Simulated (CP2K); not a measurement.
# C2H3F (SMILES C=CF) at B3LYP/def2-TZVP

Wanted: a single-point energy of C2H3F. 

The calculation is run with CP2K 2026.2.

1 further run of the same task is left out (set aside as unsound or not needed).

**The experiment to reproduce.**

NIST CCCBDB quotes, for the gas: dipole moment 1.43 D.

The results are compared with them further down.

### 1 The system as given

The species is C2H3F (6 atoms), meant as a singlet with charge 0. SMILES: `C=CF`. The coordinates come from a PBE0-D4/def2-TZVP relaxation.

Bond lengths: C1–C2 1.316 Å, C2–F3 1.336 Å, C1–H4 1.082 Å, C1–H5 1.081 Å, C2–H6 1.084 Å. Angles: C1–C2–F3 122.3°, C1–C2–H6 125.7°, F3–C2–H6 112.0°, C2–C1–H4 121.6°, C2–C1–H5 119.2°, H4–C1–H5 119.2°.

### 2 The energy at B3LYP/def2-TZVP

File molecule.inp:

```
&GLOBAL
   PROJECT molecule
   RUN_TYPE ENERGY
   PRINT_LEVEL MEDIUM
&END GLOBAL

&FORCE_EVAL
   METHOD QUICKSTEP
   &DFT
      BASIS_SET_FILE_NAME ./def2_tzvp.basis
      POTENTIAL_FILE_NAME POTENTIAL
      &QS
         METHOD GAPW
         EPS_DEFAULT 1.0E-10
      &END QS
      &MGRID
         CUTOFF 280
         REL_CUTOFF 50
         NGRIDS 4
      &END MGRID
      &POISSON
         PERIODIC NONE
         POISSON_SOLVER MULTIPOLE
      &END POISSON
      &SCF
         SCF_GUESS ATOMIC
         EPS_SCF 1.0E-07
         MAX_SCF 80
         ADDED_MOS 5
         &DIAGONALIZATION
            ALGORITHM STANDARD
         &END DIAGONALIZATION
         &MIXING
            METHOD DIRECT_P_MIXING
            ALPHA 0.4
         &END MIXING
      &END SCF
      &XC
         &XC_FUNCTIONAL
            &HYB_GGA_XC_B3LYP
            &END HYB_GGA_XC_B3LYP
         &END XC_FUNCTIONAL
         &HF
            FRACTION 0.2
            &SCREENING
               EPS_SCHWARZ 1.0E-10
            &END SCREENING
            &MEMORY
               MAX_MEMORY 1050
            &END MEMORY
         &END HF
      &END XC
      &PRINT
         &MOMENTS
            PERIODIC F
            REFERENCE COM
            MAX_MOMENT 1
         &END MOMENTS
         &MO ON
            ENERGIES T
            OCCUPATION_NUMBERS T
            NDIGITS 6
            &EACH
               QS_SCF 0
            &END EACH
            ADD_LAST NUMERIC
         &END MO
         &LOWDIN ON
         &END LOWDIN
         &HIRSHFELD OFF
         &END HIRSHFELD
         &MO_MOLDEN ON
            NDIGITS 8
         &END MO_MOLDEN
      &END PRINT
   &END DFT
   &SUBSYS
      &CELL
         ABC 9.1 9.2 8.6
         PERIODIC NONE
      &END CELL
      &COORD
         C     -0.536200     0.076400    -0.442800
         C      0.490000    -0.016300     0.376600
         F      0.966200    -1.192400     0.795500
         H     -1.043900    -0.803300    -0.816600
         H     -0.880200     1.054100    -0.749700
         H      1.046100     0.817400     0.790700
      &END COORD
      &TOPOLOGY
         &CENTER_COORDINATES
         &END CENTER_COORDINATES
      &END TOPOLOGY
      &KIND C
         BASIS_SET def2-TZVP
         POTENTIAL ALL
         LEBEDEV_GRID 194
         RADIAL_GRID 100
      &END KIND
      &KIND F
         BASIS_SET def2-TZVP
         POTENTIAL ALL
         LEBEDEV_GRID 194
         RADIAL_GRID 100
      &END KIND
      &KIND H
         BASIS_SET def2-TZVP
         POTENTIAL ALL
         LEBEDEV_GRID 194
         RADIAL_GRID 100
      &END KIND
   &END SUBSYS
&END FORCE_EVAL
```

On the command line:

```sh
$ OMP_NUM_THREADS=1 cp2k.psmp molecule.inp > molecule.out
```

Log:

```text
CP2K| version string:                                       CP2K version 2026.2
[...]
 GLOBAL| Method name                                                        CP2K
[...]
 GLOBAL| Run type                                                         ENERGY
[...]
 DFT| Spin restricted Kohn-Sham (RKS) calculation                            RKS
 DFT| Multiplicity                                                             1
[...]
 DFT| Charge                                                                   0
[...]
 FUNCTIONAL| HYB_GGA_XC_B3LYP:
[...]
 QS| Method:                                                                GAPW
[...]
 QS| Density cutoff [a.u.]:                                                140.0
[...]
 QS| Relative density cutoff [a.u.]:                                        25.0
[...]
                             - Atoms:                                          6
[...]
                             - Spherical basis functions:                    111
[...]
 Number of electrons:                                                         24
[...]
     1 P_Mix/Diag. 0.40E+00    5.5     0.31753559      -178.3118459044 -1.78E+02
[...]
    16 DIIS/Diag.  0.14E-06    1.3     0.00000003      -177.9056531962  2.56E-13
  *** SCF run converged in    16 steps ***
[...]
  Overlap energy of the core charge distribution:               0.00000984800032
  Self energy of the core charge distribution:               -167.02030479950878
  Core Hamiltonian energy:                                    -17.69437098537533
  Hartree energy:                                              46.48139630997321
  Exchange-correlation energy:                                 -6.93356560057269
  Hartree-Fock Exchange energy:                                -4.29080942348446
[...]
                     Mulliken Population Analysis
 #  Atom  Element  Kind  Atomic population                           Net charge
       1     C        1          6.278340                             -0.278340
       2     C        1          5.874764                              0.125236
       3     F        2          9.202786                             -0.202786
       4     H        3          0.871899                              0.128101
       5     H        3          0.876719                              0.123281
       6     H        3          0.895491                              0.104509
 # Total charge                             24.000000                 -0.000000
[...]
  Dipole moment [Debye]
    X= -0.4023874E+00 Y=  0.1240471E+01 Z= -0.3627154E+00  Total=      1.3536045
 ENERGY| Total FORCE_EVAL ( QS ) energy [hartree]           -177.905653196217713
[...]
```

It took 26 s on 1 thread of Arm Neoverse V2, shared host; peak memory 0.56 GiB.

### 3 Results

Level: B3LYP/def2-TZVP.

| quantity | value |
| --- | --- |
| total energy | -177.90565 Eh |
| dipole moment | 1.35 D |
| HOMO energy | -7.51 eV |
| LUMO energy | -0.01 eV |
| HOMO–LUMO gap | 7.51 eV |

**Reading.** The measured dipole moment is 1.43 D (NIST CCCBDB); the computed value is 0.08 D (5 %) too low.
